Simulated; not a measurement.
# AlBH₂+ (doublet): inputs that go wrong

3 inputs are run for AlBH₂+ (doublet) as typed; the log has to tell whether the result can be used and what must change.

Program: an electronic-structure code, Gaussian basis. Level of theory: the settings change from run to run. These are calculated values, not measurements.

9 further runs of the same task are left out: 2 that didn't finish, 7 set aside as unsound or not needed.

**1. The geometry**

The geometry is a PBE0/def2-TZVP stationary point (not a proven minimum) of the parent state, kept for this charge and spin.

4 atoms, charge 1, spin multiplicity 2.

Atoms are counted from 1 here; the program's logs count them from 0.

Bond lengths: B1–Al2 2.320 Å, Al2–H3 1.598 Å, Al2–H4 1.598 Å. Angles: B1–Al2–H3 121.2°, B1–Al2–H4 121.2°, H3–Al2–H4 117.7°.

**2. Try 1**

File in.yaml:

```yaml
crystal:
  periodic: [false, false, false]
  atoms:
    - {symbol: B, position_ang: [0.000000, 0.000000, 1.731547]}
    - {symbol: Al, position_ang: [0.000000, 0.000000, -0.588094]}
    - {symbol: H, position_ang: [0.000000, -1.367107, -1.414802]}
    - {symbol: H, position_ang: [0.000000, 1.367107, -1.414802]}
basis:
  gaussian: {orbitals: 6-31G}
total_charge: 1
magnetization: {spin_polarized: false, initial_magnetization: 1}
correlation: {method: mp2, frozen_orbitals: {B: 9}}
accuracy: high
```

Started as:

```console
dft run in.yaml --threads 1 --pin off --events-out ev --progress --plain --max-ram 2393MiB
```

Log:

```text
Functional definition: HF
  name "HF"
  cite "Fock, Z. Phys. 61, 126 (1930) doi:10.1007/BF01340294"
  parent pbe
  exchange = exact_x
  correlation = 0
Error: "frozen_orbitals" has no count for Al
```

Wall time 0.06 s (1 thread of Arm Neoverse N1, shared host).

Diagnosis: The run was refused. The frozen-orbital counts are incomplete or too large. Cure: leave frozen_orbitals out, or give each element a count that its core has.

**3. Try 2**

File in.yaml:

```yaml
crystal:
  periodic: [false, false, false]
  atoms:
    - {symbol: B, position_ang: [0.000000, 0.000000, 1.731547]}
    - {symbol: Al, position_ang: [0.000000, 0.000000, -0.588094]}
    - {symbol: H, position_ang: [0.000000, -1.367107, -1.414802]}
    - {symbol: H, position_ang: [0.000000, 1.367107, -1.414802]}
basis:
  gaussian: {orbitals: 6-31G}
total_charge: 1
magnetization: {spin_polarized: false, initial_magnetization: 1}
correlation: {active_space: {window: {electrons: 2, orbitals: 200}}}
accuracy: high
```

Launched as before.

Log:

```text
Functional definition: HF
  name "HF"
  cite "Fock, Z. Phys. 61, 126 (1930) doi:10.1007/BF01340294"
  parent pbe
  exchange = exact_x
  correlation = 0
601 factors; integrals over basis functions are off by at most 3.2e-9 eV
mean field evaluation 1: about -7272.1292 eV, gradient 9.6e0 eV
mean field evaluation 2: about -7272.1327 eV, gradient 9.6e0 eV
mean field evaluation 4: about -7273.5728 eV, gradient 1.7e0 eV
mean field evaluation 8: about -7273.6614 eV, gradient 8.8e-4 eV
mean field evaluation 16: about -7272.9520 eV, gradient 2.2e0 eV
mean field evaluation 32: about -7272.2239 eV, gradient 5.1e-2 eV
mean field -7273.66140628 eV, -267.3021264161 hartree, gradient 1.6e-8 eV, S^2 0.750000; 8 other end points of the search recorded, 0 dependent functions left out
reference -7273.66140628 eV, -267.3021264161 hartree; 10, 9 occupied and 16, 17 virtual orbitals, 601 factors
Error: 2 electrons in 200 orbitals form no window around the highest filled level of the reference
```

Wall time 0.69 s (1 thread of Arm Neoverse N1, shared host).

Diagnosis: The run stopped with an error. The active window can't be built from these electrons and orbitals. To mend it, choose counts that fit the spin, the electrons and the basis.

**4. Try 3**

File in.yaml:

```yaml
crystal:
  periodic: [false, false, false]
  atoms:
    - {symbol: B, position_ang: [0.000000, 0.000000, 1.731547]}
    - {symbol: Al, position_ang: [0.000000, 0.000000, -0.588094]}
    - {symbol: H, position_ang: [0.000000, -1.367107, -1.414802]}
    - {symbol: H, position_ang: [0.000000, 1.367107, -1.414802]}
basis:
  gaussian: {orbitals: def2-TZVPP}
total_charge: 1
magnetization: {spin_polarized: false, initial_magnetization: 1}
correlation: {method: ccsdtq, electrons: all}
```

The command is unchanged.

Log:

```text
Functional definition: HF
  name "HF"
  cite "Fock, Z. Phys. 61, 126 (1930) doi:10.1007/BF01340294"
  parent pbe
  exchange = exact_x
  correlation = 0
1223 factors; integrals over basis functions are off by at most 1.8e-7 eV
mean field evaluation 1: about -7273.5152 eV, gradient 1.1e1 eV
mean field evaluation 2: about -7273.5160 eV, gradient 1.1e1 eV
mean field evaluation 4: about -7274.9912 eV, gradient 1.9e0 eV
mean field evaluation 8: about -7275.0942 eV, gradient 7.3e-3 eV
mean field evaluation 16: about -7274.9908 eV, gradient 1.9e0 eV
mean field evaluation 32: about -7275.0923 eV, gradient 3.9e-1 eV
mean field evaluation 64: about -7273.4346 eV, gradient 5.8e-4 eV
mean field -7275.09416485 eV, -267.3547793224 hartree, gradient 1.8e-6 eV, S^2 0.750000; 6 other end points of the search recorded, 0 dependent functions left out
mean field evaluation 96: about -7275.1759 eV, gradient 3.8e-1 eV
determinant -7275.09416485 eV, -267.3547793224 hartree, with singles and doubles -7283.77720595 eV, -267.6738751970 hartree
determinant -7273.66582026 eV, -267.3022886268 hartree, with singles and doubles -7282.58030783 eV, -267.6298900026 hartree
determinant -7273.43463959 eV, -267.2937928940 hartree, with singles and doubles -7282.33588912 eV, -267.6209077806 hartree
reference -7275.09416485 eV, -267.3547793224 hartree; 10, 9 occupied and 91, 92 virtual orbitals, 1223 factors
Error: with its amplitudes the run needs 1038.62 GiB of memory by its plan, which may be too low or too high, and 2.33 GiB are given
refused for memory
```

Run time: 20 s. Hardware: 1 thread of Arm Neoverse N1, shared host; peak memory 0.26 GiB.

Diagnosis: The run was refused for memory. The method is too large for the memory allowed. Fix: freeze cores, shrink the basis or take a lower level.

**5. Summary**

| try | level | ended | cause | time |
| --- | --- | --- | --- | --- |
| 1 | MP2 on ROHF/6-31G | refused | the frozen-orbital counts are incomplete or too large | 0.06 s |
| 2 | CASSCF(2,200)/6-31G | stopped by an error | the active window can't be built from these electrons and orbitals | 0.69 s |
| 3 | CCSDTQ on ROHF/def2-TZVPP | out of memory | the method is too large for the memory allowed | 20 s |

1 refused, 1 stopped by an error, 1 out of memory.
